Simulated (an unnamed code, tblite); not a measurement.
# How well does each level of theory give the band gap of zinc-blende AlSb?

Reference value: 1.73 eV (measured, zero-point renormalisation of 35 meV (experimental, the table's column) added back here, indirect; inputs from Miglio et al. (2020), arXiv:2011.12765).

```json
[
 {"level (code)": "GFN1-xTB (tblite)", "value (eV)": "0.00", "cell (Å³/atom)": "26.01"},
 {"level (code)": "LDA+SOC (unnamed code)", "value (eV)": "0.92 (indirect)", "cell (Å³/atom)": "28.87"},
 {"level (code)": "PBE+SOC (unnamed code)", "value (eV)": "1.00 (indirect)", "cell (Å³/atom)": "28.87"},
 {"level (code)": "PBEsol+SOC (unnamed code)", "value (eV)": "0.91 (indirect)", "cell (Å³/atom)": "28.87"},
 {"level (code)": "r²SCAN+SOC (unnamed code)", "value (eV)": "1.27 (indirect)", "cell (Å³/atom)": "28.87"},
 {"level (code)": "HSE06+SOC (unnamed code)", "value (eV)": "[?]", "cell (Å³/atom)": "28.87"},
 {"level (code)": "PBE0+SOC (unnamed code)", "value (eV)": "2.14 (indirect)", "cell (Å³/atom)": "28.87"},
 {"level (code)": "G0W0@PBE+SOC (unnamed code)", "value (eV)": "[?]", "cell (Å³/atom)": "28.87"}
]
```

**Question.** Complete the blanks.

**Answer.** 
- HSE06+SOC (unnamed code), value (eV): 1.52 (indirect)
- G0W0@PBE+SOC (unnamed code), value (eV): 1.58

Errors against the reference: GFN1-xTB -1.73 eV, LDA+SOC -0.81 eV, PBE+SOC -0.73 eV, PBEsol+SOC -0.82 eV, r²SCAN+SOC -0.46 eV, HSE06+SOC -0.21 eV, PBE0+SOC +0.41 eV, G0W0@PBE+SOC -0.15 eV.

Leaving aside GFN1-xTB (doubt noted below): Closest of the ranked levels: G0W0@PBE+SOC (-0.15 eV). Once the reference is moved by up to 0.03 eV (a margin picked here for doubts on the reference and the settings) and values within 0.03 eV count as equal, the farthest can be PBEsol+SOC (-0.82 eV) or LDA+SOC (-0.81 eV). No ranked level lands within 0.1 eV.

Semilocal Kohn–Sham gaps run low as a rule, and all computed gaps are for a static lattice, while measured ones hold electron–phonon shifts unless said otherwise. Levels without +SOC have no spin–orbit coupling; where heavier elements are present it shifts gaps, mostly down, and can invert bands. A gap of zero means that the bands touch or overlap; how far they overlap is not shown. GFN1-xTB: the method was fitted mainly to molecules. G0W0@PBE+SOC: spin–orbit coupling enters as the shift of the gap found with a semilocal functional. Values are at the measured cell; GFN1-xTB at the level's own equilibrium cell. Cutoffs and k meshes differ between the levels. The unnamed code's density-functional and Hartree–Fock values are scalar-relativistic unless marked +SOC, with PAW data made under PBE.

Differences are worked out from the printed values.
